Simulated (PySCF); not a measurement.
PySCF input (M06-L/def2-TZVPD):

```python
from pyscf import gto, scf, dft

mol = gto.M(
    atom='''
    C     1.14995060   -0.54805815    0.07775131
    C     0.10013169    0.48549506    0.15382061
    O    -1.15118388   -0.08480778   -0.21949146
    H    -1.80250648    0.62027496   -0.28928720
    H     0.05460212    0.90627730    1.17027120
    H     0.34691307    1.32963965   -0.51637605
    H     2.11023961   -0.38271992    0.54416248
    H     0.99972909   -1.41963110   -0.54227020
    ''',
    basis='def2-tzvpd',
    charge=0,
    spin=1,
    verbose=4,
)

mf = dft.UKS(mol, xc='m06l').density_fit(auxbasis='def2-universal-jkfit')
mf.grids.level = 4
mf.conv_tol = 1e-9
mf.max_cycle = 100
mf.max_memory = 1500
mf.kernel()
if not mf.converged:
    mf = mf.newton()
    mf.kernel(mf.make_rdm1())
for _ in range(2):
    mo, _, stable, _ = mf.stability(return_status=True)
    if stable:
        break
    mf.kernel(mf.make_rdm1(mo, mf.mo_occ))
mf.analyze()
```

Output:

```
PySCF version 2.14.0

[INPUT] verbose = 4
[INPUT] num. atoms = 8
[INPUT] num. electrons = 25
[INPUT] charge = 0
[INPUT] spin (= nelec alpha-beta = 2S) = 1
[INPUT] symmetry False subgroup None
[INPUT] Mole.unit = angstrom
[INPUT] Symbol           X                Y                Z      unit          X                Y                Z       unit  Magmom
[INPUT]  1 C      1.149950600000  -0.548058150000   0.077751310000 AA    2.173091690779  -1.035679803836   0.146928681726 Bohr   0.0
[INPUT]  2 C      0.100131690000   0.485495060000   0.153820610000 AA    0.189221470490   0.917452698229   0.290678825214 Bohr   0.0
[INPUT]  3 O     -1.151183880000  -0.084807780000  -0.219491460000 AA   -2.175422252214  -0.160263477432  -0.414778746081 Bohr   0.0
[INPUT]  4 H     -1.802506480000   0.620274960000  -0.289287200000 AA   -3.406243584954   1.172149796326  -0.546673579342 Bohr   0.0
[INPUT]  5 H      0.054602120000   0.906277300000   1.170271200000 AA    0.103183052621   1.712615889910   2.211492059466 Bohr   0.0
[INPUT]  6 H      0.346913070000   1.329639650000  -0.516376050000 AA    0.655570691332   2.512654782863  -0.975809311785 Bohr   0.0
[INPUT]  7 H      2.110239610000  -0.382719920000   0.544162480000 AA    3.987774920109  -0.723235831215   1.028318054464 Bohr   0.0
[INPUT]  8 H      0.999729090000  -1.419631100000  -0.542270200000 AA    1.889214178861  -2.682713976915  -1.024742163513 Bohr   0.0

nuclear repulsion = 75.0357454783889
number of shells = 65
number of NR pGTOs = 214
number of NR cGTOs = 159
basis = def2-tzvpd
ecp = {}

******** <class 'pyscf.df.df_jk.DFUKS'> ********
method = DFUKS
initial guess = minao
damping factor = 0
level_shift factor = 0
DIIS = <class 'pyscf.scf.diis.CDIIS'>
diis_start_cycle = 1
diis_space = 8
diis_damp = 0
SCF conv_tol = 1e-09
SCF conv_tol_grad = None
SCF max_cycles = 100
direct_scf = False
number electrons alpha = 13  beta = 12
XC library pyscf.dft.libxc version 7.1.2
    S. Lehtola, C. Steigemann, M. J. T. Oliveira, and M. A. L. Marques,  SoftwareX 7, 1–5 (2018)
XC functionals = m06l
    Y. Zhao and D. G. Truhlar,  J. Chem. Phys. 125, 194101 (2006)
    Y. Zhao and D. G. Truhlar,  J. Chem. Phys. 125, 194101 (2006)
    Y. Zhao and D. G. Truhlar,  Theor. Chem. Acc. 120, 215 (2008)
radial grids:
    Treutler-Ahlrichs [JCP 102, 346 (1995); DOI:10.1063/1.469408] (M4) radial grids

becke partition: Becke, JCP 88, 2547 (1988); DOI:10.1063/1.454033
pruning grids: <function nwchem_prune>
grids dens level: 4
symmetrized grids: False
atomic radii adjust function: <function treutler_atomic_radii_adjust>
small_rho_cutoff = 0
Set gradient conv threshold to 3.16228e-05
tot grids = 164016
init E= -154.455818356053
  alpha nocc = 13  HOMO = -0.202151982830674  LUMO = -0.0102376992277762
  beta  nocc = 12  HOMO = -0.364120032158446  LUMO = -0.202151982830671
[...]
  beta  nocc = 12  HOMO = -0.242559516085354  LUMO = -0.0726935193778147
  HOMO = -0.178898802819  LUMO = -0.0726935193778  gap/eV = 2.88999
Extra cycle  E= -154.403043916866  delta_E= -7.56e-12  |g|= 3.16e-06  |ddm|= 3.19e-05
converged SCF energy = -154.403043916866  <S^2> = 0.75694342  2S+1 = 2.0069314
uhf_internal: lowest eigs of H = [1.03397878 1.03650289 1.04467075]
<class 'pyscf.df.df_jk.DFUKS'> wavefunction is stable in the internal stability analysis
**** SCF Summaries ****
Total Energy =                        -154.403043916866068
Nuclear Repulsion Energy =              75.035745478388876
One-electron Energy =                 -357.652324598670532
Two-electron Energy =                  128.213535203415574
Two-electron Coulomb Energy =          149.512468248004723
DFT Exchange-Correlation Energy =      -21.298933044589134
HOMO-LUMO gap [eV] =                     2.889992965074526
**** MO energy ****
                             alpha | beta                alpha | beta
MO #1   energy= -18.9663407237678  | -18.9662212174253  occ= 1 | 1
MO #2   energy= -10.1030432702609  | -10.1037829608914  occ= 1 | 1
MO #3   energy= -10.0529818482981  | -10.03959983644    occ= 1 | 1
MO #4   energy= -0.994722986687616 | -0.994073836301141 occ= 1 | 1
MO #5   energy= -0.720001172947857 | -0.695673809572003 occ= 1 | 1
MO #6   energy= -0.572870257845743 | -0.544101499337284 occ= 1 | 1
MO #7   energy= -0.488026568094135 | -0.484864971236661 occ= 1 | 1
MO #8   energy= -0.423118758444247 | -0.413274177372713 occ= 1 | 1
MO #9   energy= -0.384267366807248 | -0.378636887862015 occ= 1 | 1
MO #10  energy= -0.370756502399362 | -0.357289318436706 occ= 1 | 1
MO #11  energy= -0.311702410497951 | -0.308235187076232 occ= 1 | 1
MO #12  energy= -0.248291753512643 | -0.242559516085354 occ= 1 | 1
MO #13  energy= -0.17889880281874  | -0.0726935193778147 occ= 1 | 0
MO #14  energy= 0.000726251500665853 | 0.00224415188542082 occ= 0 | 0
MO #15  energy= 0.0298815425269267 | 0.0338095732502837 occ= 0 | 0
MO #16  energy= 0.0420220878859235 | 0.0454433518852237 occ= 0 | 0
MO #17  energy= 0.0529387476686961 | 0.0555403465917809 occ= 0 | 0
MO #18  energy= 0.073466587629504  | 0.0745345762004449 occ= 0 | 0
MO #19  energy= 0.0953227643897954 | 0.0952085976997008 occ= 0 | 0
MO #20  energy= 0.100547672503088  | 0.0987913626224866 occ= 0 | 0
MO #21  energy= 0.108113387204289  | 0.109954755946269  occ= 0 | 0
MO #22  energy= 0.126881732358642  | 0.12768957399727   occ= 0 | 0
MO #23  energy= 0.149231231001656  | 0.147349994021724  occ= 0 | 0
MO #24  energy= 0.167072761296138  | 0.170047396821158  occ= 0 | 0
MO #25  energy= 0.176307961982333  | 0.180659884973998  occ= 0 | 0
MO #26  energy= 0.182145602524759  | 0.186598192284774  occ= 0 | 0
MO #27  energy= 0.202220067759777  | 0.201134875687955  occ= 0 | 0
MO #28  energy= 0.207929429022748  | 0.209526637028794  occ= 0 | 0
MO #29  energy= 0.211028193490277  | 0.21521550118207   occ= 0 | 0
MO #30  energy= 0.226562135607959  | 0.225947197974485  occ= 0 | 0
MO #31  energy= 0.239079039855703  | 0.23252371703649   occ= 0 | 0
MO #32  energy= 0.249152750789146  | 0.248383896548384  occ= 0 | 0
MO #33  energy= 0.25378769105882   | 0.253047440137594  occ= 0 | 0
MO #34  energy= 0.257076836436806  | 0.26266754254486   occ= 0 | 0
MO #35  energy= 0.266579213182802  | 0.266911656324482  occ= 0 | 0
MO #36  energy= 0.277881995435426  | 0.275131443346439  occ= 0 | 0
MO #37  energy= 0.294553835497348  | 0.290445239302702  occ= 0 | 0
MO #38  energy= 0.302552552410595  | 0.303508347446555  occ= 0 | 0
MO #39  energy= 0.317340297951183  | 0.316901034918986  occ= 0 | 0
MO #40  energy= 0.32693273655194   | 0.325744277440231  occ= 0 | 0
MO #41  energy= 0.332458174929769  | 0.344739728352691  occ= 0 | 0
MO #42  energy= 0.359882061092156  | 0.356647301429942  occ= 0 | 0
MO #43  energy= 0.362872434623504  | 0.360652259398893  occ= 0 | 0
MO #44  energy= 0.373262542192345  | 0.37031666606506   occ= 0 | 0
MO #45  energy= 0.387149678216123  | 0.380596146471487  occ= 0 | 0
MO #46  energy= 0.39997569511282   | 0.395864676012558  occ= 0 | 0
MO #47  energy= 0.407869133108522  | 0.403137941571723  occ= 0 | 0
MO #48  energy= 0.421634497828662  | 0.419477893586411  occ= 0 | 0
MO #49  energy= 0.426606741091365  | 0.421821788995106  occ= 0 | 0
MO #50  energy= 0.438813920803064  | 0.438210498195238  occ= 0 | 0
MO #51  energy= 0.452609341643917  | 0.453124543874344  occ= 0 | 0
MO #52  energy= 0.458203373899641  | 0.46129084645586   occ= 0 | 0
MO #53  energy= 0.479778254427995  | 0.485951193399154  occ= 0 | 0
MO #54  energy= 0.498336084161453  | 0.497003877998813  occ= 0 | 0
MO #55  energy= 0.535810895375416  | 0.539850607530607  occ= 0 | 0
MO #56  energy= 0.555517316748561  | 0.559847599906186  occ= 0 | 0
MO #57  energy= 0.573064213210123  | 0.570357016194732  occ= 0 | 0
MO #58  energy= 0.584292215570545  | 0.585752084675617  occ= 0 | 0
MO #59  energy= 0.586171295683961  | 0.588305240933422  occ= 0 | 0
MO #60  energy= 0.610015809547846  | 0.613446315990416  occ= 0 | 0
MO #61  energy= 0.63528764446612   | 0.636974632954509  occ= 0 | 0
MO #62  energy= 0.642203016558337  | 0.642927650009078  occ= 0 | 0
MO #63  energy= 0.676949340428247  | 0.673733807909966  occ= 0 | 0
MO #64  energy= 0.694202580551884  | 0.684708045132243  occ= 0 | 0
MO #65  energy= 0.702902163137736  | 0.695481326328344  occ= 0 | 0
MO #66  energy= 0.725492247708039  | 0.709486858011716  occ= 0 | 0
MO #67  energy= 0.733029375053278  | 0.720765013099162  occ= 0 | 0
MO #68  energy= 0.759552184138101  | 0.756591413697958  occ= 0 | 0
MO #69  energy= 0.848789798018152  | 0.846024411743038  occ= 0 | 0
MO #70  energy= 0.866999546236541  | 0.868953165799218  occ= 0 | 0
MO #71  energy= 0.876039244096177  | 0.872620429094777  occ= 0 | 0
MO #72  energy= 0.920836035541933  | 0.918325439846219  occ= 0 | 0
MO #73  energy= 0.931265271588323  | 0.932612661228788  occ= 0 | 0
MO #74  energy= 0.968860510313796  | 0.963643963548549  occ= 0 | 0
MO #75  energy= 1.01254238297905   | 1.01931310983885   occ= 0 | 0
MO #76  energy= 1.05454571823063   | 1.05588711668114   occ= 0 | 0
MO #77  energy= 1.11259237604689   | 1.11779180699121   occ= 0 | 0
MO #78  energy= 1.13793851814131   | 1.13895153742427   occ= 0 | 0
MO #79  energy= 1.15753060571036   | 1.14903191632906   occ= 0 | 0
MO #80  energy= 1.16360366216133   | 1.16026015360623   occ= 0 | 0
MO #81  energy= 1.23276891416728   | 1.22496848021225   occ= 0 | 0
MO #82  energy= 1.28286576522131   | 1.28701110763654   occ= 0 | 0
MO #83  energy= 1.33718356678534   | 1.33086095529949   occ= 0 | 0
MO #84  energy= 1.63895929974706   | 1.6562241803224    occ= 0 | 0
MO #85  energy= 1.65758903660663   | 1.66548800904107   occ= 0 | 0
MO #86  energy= 1.68471493788827   | 1.68924711211146   occ= 0 | 0
MO #87  energy= 1.70427913260432   | 1.70308360852149   occ= 0 | 0
MO #88  energy= 1.73000295021492   | 1.7304533147912    occ= 0 | 0
MO #89  energy= 1.75391105657905   | 1.75218069235062   occ= 0 | 0
MO #90  energy= 1.78675287610199   | 1.7912413645726    occ= 0 | 0
MO #91  energy= 1.83634221376845   | 1.81724310498095   occ= 0 | 0
MO #92  energy= 1.8530965500494    | 1.83834920213227   occ= 0 | 0
MO #93  energy= 1.89620562012988   | 1.88166114132382   occ= 0 | 0
MO #94  energy= 1.93781285024357   | 1.92220824232516   occ= 0 | 0
MO #95  energy= 1.94334742121875   | 1.93022055719998   occ= 0 | 0
MO #96  energy= 1.9886295172929    | 1.9801000417053    occ= 0 | 0
MO #97  energy= 2.00838482222424   | 2.0056862222803    occ= 0 | 0
MO #98  energy= 2.09748712287281   | 2.09548925345381   occ= 0 | 0
MO #99  energy= 2.16121900435167   | 2.14343315724013   occ= 0 | 0
MO #100 energy= 2.19669284465117   | 2.19642742353475   occ= 0 | 0
MO #101 energy= 2.21174359313557   | 2.21067863570375   occ= 0 | 0
MO #102 energy= 2.24068084641024   | 2.24116416436329   occ= 0 | 0
MO #103 energy= 2.31214703595677   | 2.30186704956043   occ= 0 | 0
MO #104 energy= 2.3973889192547    | 2.39707470476794   occ= 0 | 0
[...]
```

It need not be the lowest isomer of its formula.
